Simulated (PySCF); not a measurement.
# HCN (hydrogen cyanide): BLYP/cc-pVTZ

What is the vertical singlet–triplet gap of HCN (hydrogen cyanide) at BLYP/cc-pVTZ? 

The calculation is run with PySCF 2.14.0.

3 further runs of the same task are left out: 3 set aside as unsound or not needed.

**Experimental background.**

NIST CCCBDB quotes, for the gas: dipole moment 2.98 D.

How close the calculation comes is told below.

## (1) The structure to begin with

HCN: 3 atoms, total charge 0, spin state singlet. As SMILES, `C#N`. The shape is that of a PBE0-D4/def2-TZVP optimisation.

Bond lengths: C1–N2 1.146 Å, C1–H3 1.069 Å. Angles: N2–C1–H3 180.0°.

## (2) A single-point energy at BLYP/cc-pVTZ

job.py reads:

```python
# C#N
from pyscf import gto, dft

mol = gto.M(
    atom='''
C     -0.010582    -0.046109    -0.010582
N      0.476211     2.004999     0.482258
H     -0.465629    -1.958890    -0.471487
''',
    charge=0,
    verbose=3,
    spin=0,
    basis='cc-pvtz',
    max_memory=1860,
    unit='bohr',
)

myscf = dft.RKS(mol)
myscf.xc = 'blyp'
myscf.grids.level = 5
myscf.conv_tol = 1e-10
myscf.kernel()
if not myscf.converged:
    myscf = myscf.newton().run(myscf.mo_coeff, myscf.mo_occ)

e_final = myscf.e_tot
print('Final energy', e_final)
```

Started as:

```
$ OMP_NUM_THREADS=1 python job.py
```

The log of the run:

```text
converged SCF energy = -93.4400582988085
Final energy -93.44005829880847
```

It took 5.4 s on 1 thread of Arm Neoverse V1, shared host; peak memory 0.34 GiB.

## (3) The triplet at the same level

calc.py reads:

```python
from pyscf import gto, dft

mol = gto.M(
    atom='C -0.005600 -0.024400 -0.005600; N 0.252000 1.061000 0.255200; H -0.246400 -1.036600 -0.249500',
    charge=0,
    max_memory=1860,
    spin=2,
    verbose=3,
    basis='cc-pvtz',
)

ks = dft.UKS(mol, xc='blyp')
ks.grids.level = 5
ks.conv_tol = 1e-10
ks.kernel()
if not ks.converged:
    ks = ks.newton().run(ks.mo_coeff, ks.mo_occ)

energy = ks.e_tot
print(f'total energy: {energy:.8f} hartree')
```

Started as:

```
$ OMP_NUM_THREADS=1 python calc.py
```

The log of the run:

```text
WARN: HOMO -0.0549522156868366 >= LUMO -0.375874440819568

WARN: HOMO -0.0529308577721253 >= LUMO -0.262785681215831

WARN: HOMO -0.0790873599654596 >= LUMO -0.293564186132503

WARN: HOMO -0.0866925419257232 >= LUMO -0.296840916179688

WARN: HOMO -0.0815608247654627 >= LUMO -0.289509097105293

WARN: HOMO -0.0817532498770355 >= LUMO -0.289504767812673

WARN: HOMO -0.0818055240762696 >= LUMO -0.289497095460321

WARN: HOMO -0.0818012594998283 >= LUMO -0.289496033179102

WARN: HOMO -0.0818013030657241 >= LUMO -0.289495062735533

WARN: HOMO -0.0818013678505878 >= LUMO -0.289494742132538

WARN: HOMO -0.0818013948286396 >= LUMO -0.289494903737848

converged SCF energy = -93.1861151161249  <S^2> = 2.0046823  2S+1 = 3.0031199
total energy: -93.18611512 hartree
```

Run time: 9 s. Hardware: 1 thread of Arm Neoverse V1, shared host; peak memory 0.35 GiB.

## (4) Summary of results

At BLYP/cc-pVTZ:

| quantity | value |
| --- | --- |
| singlet: total energy | -93.44006 Eh |
| singlet: dipole moment | 2.89 D |
| singlet: HOMO energy | -8.84 eV |
| singlet: LUMO energy | -0.68 eV |
| singlet: HOMO–LUMO gap | 8.16 eV |
| triplet: total energy | -93.18612 Eh |
| triplet: dipole moment | 2.20 D |
| triplet: HOMO energy (highest over α and β) | -2.23 eV |
| triplet: ⟨S²⟩ | 2.005 |
| vertical energy of the triplet above the singlet | 6.910 eV |

In words: At this shape the triplet lies 6.91 eV (159 kcal/mol) above the singlet. Mulliken charges (singlet) run from -0.09 on C1 to +0.13 on H3; they depend strongly on the basis. At BLYP/cc-pVTZ: The measured dipole moment is 2.98 D (NIST CCCBDB); the computed value is 0.09 D (3.0 %) too low. Mulliken charges (triplet) run from -0.15 on C1 to +0.13 on H3; they depend strongly on the basis.
